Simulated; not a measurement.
**AlP₂H (triplet): inputs that go wrong at a displaced geometry (v2)**

2 inputs are run for AlP₂H (triplet) as typed; the log has to tell whether the result can be used and what must change.

Method: the settings change from run to run; program: unnamed code, Gaussian basis.

30 further runs of the same task are left out: 4 for a known fault of the program, 9 that didn't finish, 17 set aside as unsound or not needed.

## Step 1: The system

The geometry is a PBE0/def2-TZVP stationary point (not a proven minimum) with its atoms shifted at random (size 0.100 Å).

4 atoms, charge 0, spin multiplicity 3.

Atoms are counted from 1 here; the program's logs count them from 0.

Bond lengths: Al1–P2 2.378 Å, P2–P3 2.101 Å, P2–H4 1.339 Å. Angles: Al1–P2–P3 141.7°, Al1–P2–H4 107.9°, P3–P2–H4 108.8°.

## Step 2: Input 1

File in.yaml:

```yaml
crystal:
  periodic: [false, false, false]
  atoms:
    - {symbol: Al, position_ang: [0.087233, -0.256343, 2.262593]}
    - {symbol: P, position_ang: [-0.077641, 0.450318, -0.001739]}
    - {symbol: P, position_ang: [-0.001020, -0.284933, -1.968203]}
    - {symbol: H, position_ang: [0.082088, 1.779765, -0.031470]}
basis:
  gaussian: {orbitals: cc-pVDZ}
magnetization: {spin_polarized: false, initial_magnetization: 2}
correlation: {method: mp2, frozen_orbitals: {Al: 0}}
scf: {lower_state_search: off}
```

Started as:

```console
$ dft run in.yaml --threads 1 --pin off --events-out ev --progress --plain --max-ram 2393MiB
```

The program printed:

```text
Functional definition: HF
  name "HF"
  cite "Fock, Z. Phys. 61, 126 (1930) doi:10.1007/BF01340294"
  parent pbe
  exchange = exact_x
  correlation = 0
these checks for a lower state are left out or cut short: stability, starts, cluster_reference, orbital_swaps, neighbouring_geometries, increment
Error: "frozen_orbitals" has no count for P
```

It took 0.03 s on 1 thread of Arm Neoverse V2, shared host.

**Diagnosis.** The run was refused. The frozen-orbital counts are incomplete or too large. Cure: leave frozen_orbitals out, or give each element a count that its core has.

## Step 3: Input 2

File in.yaml:

```yaml
crystal:
  periodic: [false, false, false]
  atoms:
    - {symbol: Al, position_ang: [0.087233, -0.256343, 2.262593]}
    - {symbol: P, position_ang: [-0.077641, 0.450318, -0.001739]}
    - {symbol: P, position_ang: [-0.001020, -0.284933, -1.968203]}
    - {symbol: H, position_ang: [0.082088, 1.779765, -0.031470]}
basis:
  gaussian: {orbitals: STO-3G}
magnetization: {spin_polarized: false, initial_magnetization: 2}
correlation: {active_space: {window: {electrons: 40, orbitals: 30}}}
```

Same command.

The program printed:

```text
Functional definition: HF
  name "HF"
  cite "Fock, Z. Phys. 61, 126 (1930) doi:10.1007/BF01340294"
  parent pbe
  exchange = exact_x
  correlation = 0
297 factors; integrals over basis functions are off by at most 4.2e-5 eV
mean field evaluation 1: about -24849.8680 eV, gradient 1.5e1 eV
mean field evaluation 2: about -24849.8952 eV, gradient 1.5e1 eV
mean field evaluation 4: about -24852.5304 eV, gradient 2.1e0 eV
mean field evaluation 8: about -24852.6734 eV, gradient 4.2e-4 eV
mean field evaluation 16: about -24852.6410 eV, gradient 1.5e0 eV
mean field -24852.67271901 eV, -913.3188766772 hartree, gradient 5.9e-6 eV, S^2 2.000000; 1 other end points of the search recorded, 0 dependent functions left out
reference -24852.67271901 eV, -913.3188766772 hartree; 23, 21 occupied and 5, 7 virtual orbitals, 297 factors
Error: 40 electrons in 30 orbitals form no window around the highest filled level of the reference
```

It took 0.18 s on 1 thread of Arm Neoverse V2, shared host.

What is wrong: The run stopped with an error. The active window can't be built from these electrons and orbitals. Fix: choose counts that fit the spin, the electrons and the basis.

## Step 4: How the runs ended

| input | level | ended | cause | time |
| --- | --- | --- | --- | --- |
| 1 | MP2 on ROHF/cc-pVDZ | refused | the frozen-orbital counts are incomplete or too large | 0.03 s |
| 2 | CASSCF(40,30)/STO-3G | stopped by an error | the active window can't be built from these electrons and orbitals | 0.18 s |

1 refused, 1 stopped by an error.
